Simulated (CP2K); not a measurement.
# NF3 (nitrogen trifluoride) at AM1

Aim: the vertical ionisation energy of NF3 (nitrogen trifluoride) at AM1, from 2 runs. 

The calculation is run with CP2K 2026.2.

**The experiment to reproduce.**

NIST CCCBDB quotes, for the gas: dipole moment 0.23 D.

The results are compared with them further down.

**1. The molecule**

The species is NF3 (4 atoms), meant as a singlet with charge 0. SMILES: `FN(F)F`. The shape is that of a PBE0-D4/def2-TZVP optimisation.

Bond lengths: F1–N2 1.360 Å, N2–F3 1.360 Å, N2–F4 1.360 Å. Angles: F1–N2–F3 102.1°, F1–N2–F4 102.1°, F3–N2–F4 102.1°.

**2. The energy at AM1**

The input, calc.inp:

```
&GLOBAL
   PROJECT calc
   RUN_TYPE ENERGY
   PRINT_LEVEL MEDIUM
&END

&FORCE_EVAL
   METHOD QS
   &DFT
      &QS
         METHOD AM1
         EPS_DEFAULT 1.0E-10
         &SE
            &COULOMB
               CUTOFF [angstrom] 50
               RC_RANGE [angstrom] 0
            &END
            &EXCHANGE
               CUTOFF [angstrom] 50
               RC_RANGE [angstrom] 0
            &END
         &END
      &END
      &POISSON
         PERIODIC NONE
         POISSON_SOLVER ANALYTIC
      &END
      &SCF
         SCF_GUESS ATOMIC
         EPS_SCF 1.0E-07
         MAX_SCF 100
         &DIAGONALIZATION
            ALGORITHM STANDARD
         &END
         &MIXING
            METHOD DIRECT_P_MIXING
            ALPHA 0.4
         &END
      &END
      &PRINT
         &MOMENTS
            PERIODIC F
            REFERENCE COM
            MAX_MOMENT 1
         &END
         &MO ON
            ENERGIES T
            OCCUPATION_NUMBERS T
            NDIGITS 6
            &EACH
               QS_SCF 0
            &END
            ADD_LAST NUMERIC
         &END
         &HIRSHFELD OFF
         &END
      &END
   &END
   &SUBSYS
      &CELL
         ABC 13.3 14.1 13.6
         PERIODIC NONE
      &END
      &COORD
         F      7.275145     7.013430     7.577685
         N      7.014555     6.938940     6.244505
         F      6.024855     6.006600     6.198515
         F      6.329985     8.093400     6.022315
      &END
   &END
&END
```

Launch:

```
OMP_NUM_THREADS=1 cp2k.psmp -i calc.inp -o calc.out
```

What it wrote:

```text
CP2K| version string:                                       CP2K version 2026.2
[...]
 GLOBAL| Method name                                                        CP2K
[...]
 GLOBAL| Run type                                                         ENERGY
[...]
                             - Atoms:                                          4
[...]
                             - Spherical basis functions:                     16
[...]
 Number of electrons:                                                         26
[...]
     1 P_Mix/Diag. 0.40E+00    0.0     0.77323861       -57.2860864709 -5.73E+01
[...]
    20 DIIS/Diag.  0.53E-07    0.0     0.00000005       -60.9440878888  0.00E+00
  *** SCF run converged in    20 steps ***
  Core-core repulsion energy [eV]:                           1864.46588569444475
  Core Hamiltonian energy [eV]:                             -2763.19650028288424
  Two-electron integral energy [eV]:                        -1519.28470948108816
  Electronic energy [eV]:                                   -3522.83885502342810
  Total energy [eV]:                                        -1658.37296932898380
  Atomic reference energy [eV]:                              1656.63707898335792
  Heat of formation [kcal/mol]:                               -40.03058551785542
[...]
 SE_DIPOLE| Moment [Debye]          0.00534664      -0.00120150      -0.00405477
 SE_DIPOLE| Derivative [a.u.]       0.00000000       0.00000000       0.00000000
 ENERGY| Total FORCE_EVAL ( QS ) energy [hartree]            -60.944087888768522
[...]
```

Run time: 0.26 s. Hardware: 1 thread of Arm Neoverse V1, shared host.

**3. The doublet cation**

The input, mol.inp:

```
&GLOBAL
    PROJECT mol
    RUN_TYPE ENERGY
    PRINT_LEVEL MEDIUM
&END GLOBAL

&FORCE_EVAL
    METHOD QUICKSTEP
    &DFT
        CHARGE 1
        MULTIPLICITY 2
        LSD T
        &QS
            METHOD AM1
            EPS_DEFAULT 1.0E-10
            &SE
                &COULOMB
                    CUTOFF [angstrom] 50
                    RC_RANGE [angstrom] 0
                &END COULOMB
                &EXCHANGE
                    CUTOFF [angstrom] 50
                    RC_RANGE [angstrom] 0
                &END EXCHANGE
            &END SE
        &END QS
        &POISSON
            PERIODIC NONE
            POISSON_SOLVER ANALYTIC
        &END POISSON
        &SCF
            SCF_GUESS ATOMIC
            EPS_SCF 1.0E-07
            MAX_SCF 100
            &DIAGONALIZATION
                ALGORITHM STANDARD
            &END DIAGONALIZATION
            &MIXING
                METHOD DIRECT_P_MIXING
                ALPHA 0.4
            &END MIXING
        &END SCF
        &PRINT
            &MOMENTS
                PERIODIC F
                REFERENCE COM
                MAX_MOMENT 1
            &END MOMENTS
            &MO ON
                ENERGIES T
                OCCUPATION_NUMBERS T
                NDIGITS 6
                &EACH
                    QS_SCF 0
                &END EACH
                ADD_LAST NUMERIC
            &END MO
            &HIRSHFELD OFF
            &END HIRSHFELD
        &END PRINT
    &END DFT
    &SUBSYS
        &CELL
            ABC [angstrom] 13.3 14.1 13.6
            PERIODIC NONE
        &END CELL
        &COORD
            F      7.275145     7.013430     7.577685
            N      7.014555     6.938940     6.244505
            F      6.024855     6.006600     6.198515
            F      6.329985     8.093400     6.022315
        &END COORD
    &END SUBSYS
&END FORCE_EVAL
```

Launch:

```
OMP_NUM_THREADS=1 cp2k.psmp -i mol.inp > mol.out 2>&1
```

What it wrote:

```text
CP2K| version string:                                       CP2K version 2026.2
[...]
 GLOBAL| Method name                                                        CP2K
[...]
 GLOBAL| Run type                                                         ENERGY
[...]
                             - Atoms:                                          4
[...]
                             - Spherical basis functions:                     16
[...]
 Number of electrons:                                                         13
[...]
     1 P_Mix/Diag. 0.40E+00    0.0     0.38658074       -56.4255008345 -5.64E+01
[...]
    20 DIIS/Diag.  0.68E-07    0.0     0.00000007       -60.4677415881 -3.69E-13
  *** SCF run converged in    20 steps ***
  Core-core repulsion energy [eV]:                           1864.46588569444475
  Core Hamiltonian energy [eV]:                             -2670.76277383465549
  Two-electron integral energy [eV]:                        -1678.22807830338388
  Electronic energy [eV]:                                   -3509.87681298634743
  Total energy [eV]:                                        -1645.41092729190268
  Atomic reference energy [eV]:                              1656.63707898335792
  Heat of formation [kcal/mol]:                               258.88122856006567
[...]
 SE_DIPOLE| Moment [Debye]         -0.64612091       0.13553833       0.48672938
 SE_DIPOLE| Derivative [a.u.]       0.00000000       0.00000000       0.00000000
 ENERGY| Total FORCE_EVAL ( QS ) energy [hartree]            -60.467741588065479
[...]
```

It took 0.28 s on 1 thread of Arm Neoverse V1, shared host.

**4. Summary of results**

Level: AM1.

```
                                          quantity           value
                         singlet NF3: total energy    -60.94409 Eh
                        singlet NF3: dipole moment          0.01 D
                          singlet NF3: HOMO energy       -13.23 eV
                    singlet NF3: heat of formation  -40.0 kcal/mol
                      doublet cation: total energy    -60.46774 Eh
doublet cation: HOMO energy (highest over α and β)       -22.89 eV
                 doublet cation: heat of formation  258.9 kcal/mol
vertical ionisation energy (to the doublet cation)       12.962 eV
```

What this shows: Removing an electron at fixed nuclei costs 12.96 eV (1251 kJ/mol). The measured dipole moment is 0.23 D (NIST CCCBDB); the computed value is 0.22 D (97 %) too low.
